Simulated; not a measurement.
**BSiNH (quartet): PBE, BLYP, r2SCAN, B97M-V, PBE0, B3LYP over vertical spin and charge gaps, def2-QZVPP**

Aim: run BSiNH (quartet) with these functionals over vertical spin and charge gaps, and hold them against the top wave-function level at the same points.

Computed with an electronic-structure code, Gaussian basis. Level: def2-QZVPP, all electrons in the functionals.

Plan: PBE, BLYP, r2SCAN, B97M-V, PBE0, B3LYP, at charge 0, quartet; charge 0, doublet; charge 0, sextet; charge 1, triplet; charge 1, quintet.

5 further runs of the same task are left out: 1 that didn't finish, 4 set aside as unsound or not needed. Runs told in other sessions of the task aren't counted.

**1. The geometry**

The geometry is a PBE0/def2-TZVP stationary point (not a proven minimum).

4 atoms, charge 0, spin multiplicity 4.

Atoms are counted from 1 here; the program's logs count them from 0.

Bond lengths: B1–Si2 1.824 Å, Si2–N3 1.538 Å, N3–H4 0.996 Å. Angles: B1–Si2–N3 173.5°, Si2–N3–H4 161.9°.

No dispersion term is added; B97M-V holds VV10 nonlocal correlation. B3LYP takes the VWN-RPA correlation.

The geometry shown and the zero of energy belong to the point charge 0, quartet. The yardstick, UCCSD(T), and other wave-function levels (R restricted, U unrestricted, valence and pair active spaces) come from earlier runs.

**2. PBE, charge 0, quartet**

The input, in.yaml:

```yaml
crystal:
  periodic: [false, false, false]
  atoms:
    - {symbol: B, position_ang: [0.000000, -0.062553, 2.375794]}
    - {symbol: Si, position_ang: [0.000010, 0.013734, 0.552939]}
    - {symbol: N, position_ang: [0.000006, -0.096050, -0.981036]}
    - {symbol: H, position_ang: [-0.000016, 0.144869, -1.947698]}
basis:
  gaussian: {orbitals: "def2-QZVPP.json"}
magnetization: {spin_polarized: true, initial_magnetization: 3}
hamiltonian: {xc: {name: PBE}}
output: {orbitals: {seedname: orbitals}}
```

On the command line:

```console
$ dft run in.yaml --threads 1 --pin off --events-out ev --progress --plain --max-ram 2393MiB
```

Output:

```text
Functional definition: PBE
  name "PBE"
  cite "Perdew, Burke & Ernzerhof, Phys. Rev. Lett. 77, 3865 (1996) doi:10.1103/PhysRevLett.77.3865"
  parent pbe
  parameter kappa = 0.804
  parameter beta = 0.06672455060314922
  exchange = pbe_x(kappa = kappa, mu = beta*pi^2/3)
  correlation = pbe_c(beta = beta)
783 factors; their error is unknown
mean field evaluation 1: about -10034.6813 eV, gradient 6.0e1 eV
mean field evaluation 2: about -9904.4812 eV, gradient 1.3e2 eV
mean field evaluation 4: about -10026.1164 eV, gradient 5.4e1 eV
mean field evaluation 8: about -10049.0577 eV, gradient 6.9e-2 eV
mean field -10049.05774401 eV, -369.2960605964 hartree, gradient 1.4e-5 eV, S^2 3.752828; 0 other end points of the search recorded, 0 dependent functions left out
reference -10049.05778608 eV, -369.2960621423 hartree; 15, 12 occupied and 199, 202 virtual orbitals, 783 factors
Total energy: -10049.05778608 eV, -369.2960621423 hartree
```

Wall time 6 s (1 thread of Arm Neoverse V2, shared host).

From the report: ⟨S²⟩ of the determinant 3.753 (pure quartet: 3.75).

**3. PBE, charge 0, doublet**

in.yaml: that of step 2 with these lines changed.

```diff
@@ -9,3 +9,3 @@
   gaussian: {orbitals: "def2-QZVPP.json"}
-magnetization: {spin_polarized: true, initial_magnetization: 3}
+magnetization: {spin_polarized: true, initial_magnetization: 1}
 hamiltonian: {xc: {name: PBE}}
```

Launched as before.

Output, cut to the lines that bear on the results:

```text
Functional definition: PBE
  name "PBE"
  cite "Perdew, Burke & Ernzerhof, Phys. Rev. Lett. 77, 3865 (1996) doi:10.1103/PhysRevLett.77.3865"
  parent pbe
[...]
783 factors; their error is unknown
[...]
mean field -10048.74721183 eV, -369.2846487491 hartree, gradient 9.2e-6 eV, S^2 1.474873; 17 other end points of the search recorded, 0 dependent functions left out
reference -10048.74725127 eV, -369.2846501986 hartree; 14, 13 occupied and 200, 201 virtual orbitals, 783 factors
Total energy: -10048.74725127 eV, -369.2846501986 hartree
```

Wall time 94 s (1 thread of Arm Neoverse V2, shared host); peak memory 0.53 GiB.

From the report: ⟨S²⟩ of the determinant 1.475 (pure doublet: 0.75). The determinant of PBE (⟨S²⟩ 1.47) is far from a pure spin state, so its energy mixes those of several spin states; that is harmless only where they are near-degenerate.

From charge 0, quartet: +7.2 kcal/mol.

**4. PBE, charge 0, sextet**

in.yaml: that of step 3 with these lines changed.

```diff
@@ -9,3 +9,3 @@
   gaussian: {orbitals: "def2-QZVPP.json"}
-magnetization: {spin_polarized: true, initial_magnetization: 1}
+magnetization: {spin_polarized: true, initial_magnetization: 5}
 hamiltonian: {xc: {name: PBE}}
```

Same command.

Output, cut to the lines that bear on the results:

```text
Functional definition: PBE
  name "PBE"
  cite "Perdew, Burke & Ernzerhof, Phys. Rev. Lett. 77, 3865 (1996) doi:10.1103/PhysRevLett.77.3865"
  parent pbe
[...]
783 factors; their error is unknown
[...]
mean field -10044.18721368 eV, -369.1170719082 hartree, gradient 8.6e-6 eV, S^2 8.753483; 5 other end points of the search recorded, 0 dependent functions left out
reference -10044.18725715 eV, -369.1170735055 hartree; 16, 11 occupied and 198, 203 virtual orbitals, 783 factors
Total energy: -10044.18725715 eV, -369.1170735055 hartree
```

Run time: 35 s. Hardware: 1 thread of Arm Neoverse V2, shared host; peak memory 0.53 GiB.

From the report: ⟨S²⟩ of the determinant 8.753 (pure sextet: 8.75).

From charge 0, quartet: +112.3 kcal/mol.

**5. PBE, charge 1, triplet**

in.yaml: that of step 4 with these lines changed.

```diff
@@ -9,3 +9,4 @@
   gaussian: {orbitals: "def2-QZVPP.json"}
-magnetization: {spin_polarized: true, initial_magnetization: 5}
+total_charge: 1
+magnetization: {spin_polarized: true, initial_magnetization: 2}
 hamiltonian: {xc: {name: PBE}}
```

Same command.

Output, cut to the lines that bear on the results:

```text
Functional definition: PBE
  name "PBE"
  cite "Perdew, Burke & Ernzerhof, Phys. Rev. Lett. 77, 3865 (1996) doi:10.1103/PhysRevLett.77.3865"
  parent pbe
[...]
783 factors; their error is unknown
[...]
mean field -10040.28906331 eV, -368.9738175241 hartree, gradient 1.3e-6 eV, S^2 2.040071; 8 other end points of the search recorded, 0 dependent functions left out
reference -10040.28910700 eV, -368.9738191300 hartree; 14, 12 occupied and 200, 202 virtual orbitals, 783 factors
Total energy: -10040.28910700 eV, -368.9738191300 hartree
```

Run time: 35 s. Hardware: 1 thread of Arm Neoverse V2, shared host; peak memory 0.52 GiB.

From the report: ⟨S²⟩ of the determinant 2.040 (pure triplet: 2.00).

From charge 0, quartet: +202.2 kcal/mol.

**6. PBE, charge 1, quintet**

in.yaml: that of step 5 with these lines changed.

```diff
@@ -10,3 +10,3 @@
 total_charge: 1
-magnetization: {spin_polarized: true, initial_magnetization: 2}
+magnetization: {spin_polarized: true, initial_magnetization: 4}
 hamiltonian: {xc: {name: PBE}}
```

Launched as before.

Output, cut to the lines that bear on the results:

```text
Functional definition: PBE
  name "PBE"
  cite "Perdew, Burke & Ernzerhof, Phys. Rev. Lett. 77, 3865 (1996) doi:10.1103/PhysRevLett.77.3865"
  parent pbe
[...]
783 factors; their error is unknown
[...]
mean field -10038.53136016 eV, -368.9092231249 hartree, gradient 9.5e-6 eV, S^2 6.005755; 3 other end points of the search recorded, 0 dependent functions left out
reference -10038.53140671 eV, -368.9092248357 hartree; 15, 11 occupied and 199, 203 virtual orbitals, 783 factors
Total energy: -10038.53140671 eV, -368.9092248357 hartree
```

Run time: 25 s. Hardware: 1 thread of Arm Neoverse V2, shared host; peak memory 0.43 GiB.

From the report: ⟨S²⟩ of the determinant 6.006 (pure quintet: 6.00).

From charge 0, quartet: +242.7 kcal/mol.

**7. BLYP, charge 0, quartet**

in.yaml: that of step 6 with these lines changed.

```diff
@@ -9,5 +9,3 @@
   gaussian: {orbitals: "def2-QZVPP.json"}
-total_charge: 1
-magnetization: {spin_polarized: true, initial_magnetization: 4}
-hamiltonian: {xc: {name: PBE}}
-output: {orbitals: {seedname: orbitals}}
+magnetization: {spin_polarized: true, initial_magnetization: 3}
+hamiltonian: {xc: {name: BLYP}}
```

Same command.

Output, cut to the lines that bear on the results:

```text
Functional definition: BLYP
  name "BLYP"
  cite "Becke, Phys. Rev. A 38, 3098 (1988) doi:10.1103/PhysRevA.38.3098"
  cite "Lee, Yang & Parr, Phys. Rev. B 37, 785 (1988) doi:10.1103/PhysRevB.37.785"
[...]
783 factors; their error is unknown
[...]
mean field -10055.24521474 eV, -369.5234459516 hartree, gradient 1.3e-5 eV, S^2 3.753247; 0 other end points of the search recorded, 0 dependent functions left out
reference -10055.24549850 eV, -369.5234563796 hartree; 15, 12 occupied and 199, 202 virtual orbitals, 783 factors
Total energy: -10055.24549850 eV, -369.5234563796 hartree
```

It took 6.5 s on 1 thread of Arm Neoverse V2, shared host.

From the report: ⟨S²⟩ of the determinant 3.753 (pure quartet: 3.75).

**8. BLYP, charge 0, doublet**

in.yaml: that of step 7 with these lines changed.

```diff
@@ -9,3 +9,3 @@
   gaussian: {orbitals: "def2-QZVPP.json"}
-magnetization: {spin_polarized: true, initial_magnetization: 3}
+magnetization: {spin_polarized: true, initial_magnetization: 1}
 hamiltonian: {xc: {name: BLYP}}
```

Same command.

Output, cut to the lines that bear on the results:

```text
Functional definition: BLYP
  name "BLYP"
  cite "Becke, Phys. Rev. A 38, 3098 (1988) doi:10.1103/PhysRevA.38.3098"
  cite "Lee, Yang & Parr, Phys. Rev. B 37, 785 (1988) doi:10.1103/PhysRevB.37.785"
[...]
783 factors; their error is unknown
[...]
mean field -10055.14848099 eV, -369.5198910519 hartree, gradient 2.9e-6 eV, S^2 1.391765; 17 other end points of the search recorded, 0 dependent functions left out
reference -10055.14876160 eV, -369.5199013643 hartree; 14, 13 occupied and 200, 201 virtual orbitals, 783 factors
Total energy: -10055.14876160 eV, -369.5199013643 hartree
```

Run time: 87 s. Hardware: 1 thread of Arm Neoverse V2, shared host; peak memory 0.54 GiB.

From the report: ⟨S²⟩ of the determinant 1.392 (pure doublet: 0.75). The determinant of BLYP (⟨S²⟩ 1.39) is far from a pure spin state, so its energy mixes those of several spin states; that is harmless only where they are near-degenerate.

From charge 0, quartet: +2.2 kcal/mol.

**9. BLYP, charge 0, sextet**

in.yaml: that of step 8 with these lines changed.

```diff
@@ -9,3 +9,3 @@
   gaussian: {orbitals: "def2-QZVPP.json"}
-magnetization: {spin_polarized: true, initial_magnetization: 1}
+magnetization: {spin_polarized: true, initial_magnetization: 5}
 hamiltonian: {xc: {name: BLYP}}
```

Same command.

Output, cut to the lines that bear on the results:

```text
Functional definition: BLYP
  name "BLYP"
  cite "Becke, Phys. Rev. A 38, 3098 (1988) doi:10.1103/PhysRevA.38.3098"
  cite "Lee, Yang & Parr, Phys. Rev. B 37, 785 (1988) doi:10.1103/PhysRevB.37.785"
[...]
783 factors; their error is unknown
[...]
mean field -10050.30557965 eV, -369.3419177104 hartree, gradient 9.6e-6 eV, S^2 8.753287; 4 other end points of the search recorded, 0 dependent functions left out
reference -10050.30586997 eV, -369.3419283794 hartree; 16, 11 occupied and 198, 203 virtual orbitals, 783 factors
Total energy: -10050.30586997 eV, -369.3419283794 hartree
```

Run time: 30 s. Hardware: 1 thread of Arm Neoverse V2, shared host; peak memory 0.52 GiB.

From the report: ⟨S²⟩ of the determinant 8.753 (pure sextet: 8.75).

From charge 0, quartet: +113.9 kcal/mol.

**10. BLYP, charge 1, triplet**

in.yaml: that of step 9 with these lines changed.

```diff
@@ -9,3 +9,4 @@
   gaussian: {orbitals: "def2-QZVPP.json"}
-magnetization: {spin_polarized: true, initial_magnetization: 5}
+total_charge: 1
+magnetization: {spin_polarized: true, initial_magnetization: 2}
 hamiltonian: {xc: {name: BLYP}}
```

Same command.

Output, cut to the lines that bear on the results:

```text
Functional definition: BLYP
  name "BLYP"
  cite "Becke, Phys. Rev. A 38, 3098 (1988) doi:10.1103/PhysRevA.38.3098"
  cite "Lee, Yang & Parr, Phys. Rev. B 37, 785 (1988) doi:10.1103/PhysRevB.37.785"
[...]
783 factors; their error is unknown
[...]
mean field -10046.79115056 eV, -369.2127648233 hartree, gradient 8.3e-6 eV, S^2 2.015754; 7 other end points of the search recorded, 0 dependent functions left out
reference -10046.79144613 eV, -369.2127756854 hartree; 14, 12 occupied and 200, 202 virtual orbitals, 783 factors
Total energy: -10046.79144613 eV, -369.2127756854 hartree
```

It took 49 s on 1 thread of Arm Neoverse V2, shared host; peak memory 0.52 GiB.

From the report: ⟨S²⟩ of the determinant 2.016 (pure triplet: 2.00).

From charge 0, quartet: +195.0 kcal/mol.

**11. BLYP, charge 1, quintet**

in.yaml: that of step 10 with these lines changed.

```diff
@@ -10,3 +10,3 @@
 total_charge: 1
-magnetization: {spin_polarized: true, initial_magnetization: 2}
+magnetization: {spin_polarized: true, initial_magnetization: 4}
 hamiltonian: {xc: {name: BLYP}}
```

The command is unchanged.

Output, cut to the lines that bear on the results:

```text
Functional definition: BLYP
  name "BLYP"
  cite "Becke, Phys. Rev. A 38, 3098 (1988) doi:10.1103/PhysRevA.38.3098"
  cite "Lee, Yang & Parr, Phys. Rev. B 37, 785 (1988) doi:10.1103/PhysRevB.37.785"
[...]
783 factors; their error is unknown
[...]
mean field -10044.84407788 eV, -369.1412112222 hartree, gradient 8.7e-6 eV, S^2 6.004738; 3 other end points of the search recorded, 0 dependent functions left out
reference -10044.84436968 eV, -369.1412219459 hartree; 15, 11 occupied and 199, 203 virtual orbitals, 783 factors
Total energy: -10044.84436968 eV, -369.1412219459 hartree
```

It took 31 s on 1 thread of Arm Neoverse V2, shared host; peak memory 0.42 GiB.

From the report: ⟨S²⟩ of the determinant 6.005 (pure quintet: 6.00).

From charge 0, quartet: +239.9 kcal/mol.

**12. r2SCAN, charge 0, quartet**

in.yaml: that of step 11 with these lines changed.

```diff
@@ -9,4 +9,3 @@
   gaussian: {orbitals: "def2-QZVPP.json"}
-total_charge: 1
-magnetization: {spin_polarized: true, initial_magnetization: 4}
-hamiltonian: {xc: {name: BLYP}}
+magnetization: {spin_polarized: true, initial_magnetization: 3}
+hamiltonian: {xc: {name: r2SCAN}}
```

Launched as before.

Output, cut to the lines that bear on the results:

```text
Functional definition: r2SCAN
  name "r2SCAN"
  cite "Furness, Kaplan, Ning, Perdew & Sun, J. Phys. Chem. Lett. 11, 8208 (2020) doi:10.1021/acs.jpclett.0c02405"
  cite "Furness, Kaplan, Ning, Perdew & Sun, J. Phys. Chem. Lett. 11, 9248 (2020) doi:10.1021/acs.jpclett.0c03077"
  parent r2scan
[...]
783 factors; their error is unknown
[...]
mean field -10054.05956908 eV, -369.4798742775 hartree, gradient 4.7e-5 eV, S^2 3.757565; 0 other end points of the search recorded, 0 dependent functions left out
reference -10054.05958702 eV, -369.4798749367 hartree; 15, 12 occupied and 199, 202 virtual orbitals, 783 factors
Total energy: -10054.05958702 eV, -369.4798749367 hartree
```

It took 13 s on 1 thread of Arm Neoverse V2, shared host; peak memory 0.28 GiB.

From the report: ⟨S²⟩ of the determinant 3.758 (pure quartet: 3.75).

**13. r2SCAN, charge 0, doublet**

in.yaml: that of step 12 with these lines changed.

```diff
@@ -9,3 +9,3 @@
   gaussian: {orbitals: "def2-QZVPP.json"}
-magnetization: {spin_polarized: true, initial_magnetization: 3}
+magnetization: {spin_polarized: true, initial_magnetization: 1}
 hamiltonian: {xc: {name: r2SCAN}}
```

The command is unchanged.

Output, cut to the lines that bear on the results:

```text
Functional definition: r2SCAN
  name "r2SCAN"
  cite "Furness, Kaplan, Ning, Perdew & Sun, J. Phys. Chem. Lett. 11, 8208 (2020) doi:10.1021/acs.jpclett.0c02405"
  cite "Furness, Kaplan, Ning, Perdew & Sun, J. Phys. Chem. Lett. 11, 9248 (2020) doi:10.1021/acs.jpclett.0c03077"
  parent r2scan
[...]
783 factors; their error is unknown
[...]
mean field -10053.63595605 eV, -369.4643067858 hartree, gradient 2.7e-6 eV, S^2 1.594024; 15 other end points of the search recorded, 0 dependent functions left out
reference -10053.63597344 eV, -369.4643074247 hartree; 14, 13 occupied and 200, 201 virtual orbitals, 783 factors
Total energy: -10053.63597344 eV, -369.4643074247 hartree
```

Wall time 5.2 min (1 thread of Arm Neoverse V2, shared host); peak memory 0.55 GiB.

From the report: ⟨S²⟩ of the determinant 1.594 (pure doublet: 0.75). The determinant of r2SCAN (⟨S²⟩ 1.59) is far from a pure spin state, so its energy mixes those of several spin states; that is harmless only where they are near-degenerate.

From charge 0, quartet: +9.8 kcal/mol.

**14. r2SCAN, charge 0, sextet**

in.yaml: that of step 13 with these lines changed.

```diff
@@ -9,3 +9,3 @@
   gaussian: {orbitals: "def2-QZVPP.json"}
-magnetization: {spin_polarized: true, initial_magnetization: 1}
+magnetization: {spin_polarized: true, initial_magnetization: 5}
 hamiltonian: {xc: {name: r2SCAN}}
```

The command is unchanged.

Output, cut to the lines that bear on the results:

```text
Functional definition: r2SCAN
  name "r2SCAN"
  cite "Furness, Kaplan, Ning, Perdew & Sun, J. Phys. Chem. Lett. 11, 8208 (2020) doi:10.1021/acs.jpclett.0c02405"
  cite "Furness, Kaplan, Ning, Perdew & Sun, J. Phys. Chem. Lett. 11, 9248 (2020) doi:10.1021/acs.jpclett.0c03077"
  parent r2scan
[...]
783 factors; their error is unknown
[...]
mean field -10049.35601874 eV, -369.3070219904 hartree, gradient 1.7e-6 eV, S^2 8.757244; 4 other end points of the search recorded, 0 dependent functions left out
reference -10049.35603623 eV, -369.3070226333 hartree; 16, 11 occupied and 198, 203 virtual orbitals, 783 factors
Total energy: -10049.35603623 eV, -369.3070226333 hartree
```

Wall time 84 s (1 thread of Arm Neoverse V2, shared host); peak memory 0.55 GiB.

From the report: ⟨S²⟩ of the determinant 8.757 (pure sextet: 8.75).

From charge 0, quartet: +108.5 kcal/mol.

**15. r2SCAN, charge 1, triplet**

in.yaml: that of step 14 with these lines changed.

```diff
@@ -9,3 +9,4 @@
   gaussian: {orbitals: "def2-QZVPP.json"}
-magnetization: {spin_polarized: true, initial_magnetization: 5}
+total_charge: 1
+magnetization: {spin_polarized: true, initial_magnetization: 2}
 hamiltonian: {xc: {name: r2SCAN}}
```

Launched as before.

Output, cut to the lines that bear on the results:

```text
Functional definition: r2SCAN
  name "r2SCAN"
  cite "Furness, Kaplan, Ning, Perdew & Sun, J. Phys. Chem. Lett. 11, 8208 (2020) doi:10.1021/acs.jpclett.0c02405"
  cite "Furness, Kaplan, Ning, Perdew & Sun, J. Phys. Chem. Lett. 11, 9248 (2020) doi:10.1021/acs.jpclett.0c03077"
  parent r2scan
[...]
783 factors; their error is unknown
[...]
mean field -10045.16657745 eV, -369.1530628629 hartree, gradient 8.8e-6 eV, S^2 2.089079; 5 other end points of the search recorded, 0 dependent functions left out
reference -10045.16659283 eV, -369.1530634280 hartree; 14, 12 occupied and 200, 202 virtual orbitals, 783 factors
Total energy: -10045.16659283 eV, -369.1530634280 hartree
```

It took 63 s on 1 thread of Arm Neoverse V2, shared host; peak memory 0.48 GiB.

From the report: ⟨S²⟩ of the determinant 2.089 (pure triplet: 2.00).

From charge 0, quartet: +205.1 kcal/mol.

**16. r2SCAN, charge 1, quintet**

in.yaml: that of step 15 with these lines changed.

```diff
@@ -10,3 +10,3 @@
 total_charge: 1
-magnetization: {spin_polarized: true, initial_magnetization: 2}
+magnetization: {spin_polarized: true, initial_magnetization: 4}
 hamiltonian: {xc: {name: r2SCAN}}
```

Same command.

Output, cut to the lines that bear on the results:

```text
Functional definition: r2SCAN
  name "r2SCAN"
  cite "Furness, Kaplan, Ning, Perdew & Sun, J. Phys. Chem. Lett. 11, 8208 (2020) doi:10.1021/acs.jpclett.0c02405"
  cite "Furness, Kaplan, Ning, Perdew & Sun, J. Phys. Chem. Lett. 11, 9248 (2020) doi:10.1021/acs.jpclett.0c03077"
  parent r2scan
[...]
783 factors; their error is unknown
[...]
mean field -10043.74173283 eV, -369.1007007889 hartree, gradient 6.4e-6 eV, S^2 6.013020; 3 other end points of the search recorded, 0 dependent functions left out
reference -10043.74174984 eV, -369.1007014139 hartree; 15, 11 occupied and 199, 203 virtual orbitals, 783 factors
Total energy: -10043.74174984 eV, -369.1007014139 hartree
```

It took 51 s on 1 thread of Arm Neoverse V2, shared host; peak memory 0.47 GiB.

From the report: ⟨S²⟩ of the determinant 6.013 (pure quintet: 6.00).

From charge 0, quartet: +237.9 kcal/mol.

**17. B97M-V, charge 0, quartet**

in.yaml: that of step 16 with these lines changed.

```diff
@@ -9,4 +9,3 @@
   gaussian: {orbitals: "def2-QZVPP.json"}
-total_charge: 1
-magnetization: {spin_polarized: true, initial_magnetization: 4}
-hamiltonian: {xc: {name: r2SCAN}}
+magnetization: {spin_polarized: true, initial_magnetization: 3}
+hamiltonian: {xc: {name: B97M-V}}
```

Launched as before.

Output, cut to the lines that bear on the results:

```text
Functional definition: B97M-V
  name "B97M-V"
  cite "Mardirossian & Head-Gordon, J. Chem. Phys. 142, 074111 (2015) doi:10.1063/1.4907719"
  cite "Becke, J. Chem. Phys. 107, 8554 (1997) doi:10.1063/1.475007"
  cite "Vydrov & Van Voorhis, J. Chem. Phys. 133, 244103 (2010) doi:10.1063/1.3521275"
  # Of w^i u^j: cxij and so on, Table III.
[...]
  gx(w, u) = cx00 + cx01*u + cx02*u^2 + (cx10 + cx11*u)*w
[...]
  gos(w, u) = cos00 + cos01*u + cos03*u^3 + cos10*w + cos32*w^3*u^2
[...]
      + integral(e_c_pw_mod_opposite_spin*gos(b97_w_opposite, b97_u_opposite)) + vv10(b, c)
783 factors; their error is unknown
[...]
mean field -10053.81779404 eV, -369.4709892083 hartree, gradient 3.3e-5 eV, S^2 3.754744; 0 other end points of the search recorded, 0 dependent functions left out
reference -10053.81785373 eV, -369.4709914022 hartree; 15, 12 occupied and 199, 202 virtual orbitals, 783 factors
Total energy: -10053.81785373 eV, -369.4709914022 hartree
```

Run time: 22 s. Hardware: 1 thread of Arm Neoverse V2, shared host; peak memory 0.48 GiB.

From the report: ⟨S²⟩ of the determinant 3.755 (pure quartet: 3.75).

(Continued in part 2 of 2.)
